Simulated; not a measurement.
In PBE+D3(BJ) in a plane-wave PAW code, Au in the fcc (Cu type) structure (Fm-3m) relaxes to a = 4.102 Å. Au has 12 nearest neighbours from 2.90 Å (cuboctahedral).

Electronic character: metallic (no gap).

The bulk modulus is 162 GPa.

Measured, for comparison: a (Å) 4.062 [static lattice; 0 K; as given in Daniel Mejia-Rodriguez, S. B. Trickey, Physical review. B. (2018), arXiv:1807.09216] against 4.102; B₀ (GPa) 182 [static lattice; 0 K; as given in Daniel Mejia-Rodriguez, S. B. Trickey, Physical review. B. (2018), arXiv:1807.09216] against 162. The calculation is for a static lattice.

The cell was relaxed with PBE+D3(BJ) under the symmetry of its start. The pairwise dispersion correction was not fitted to metals. Spin–orbit coupling is left out wherever it is not named.

Potentials: the later of the program's two PAW sets.
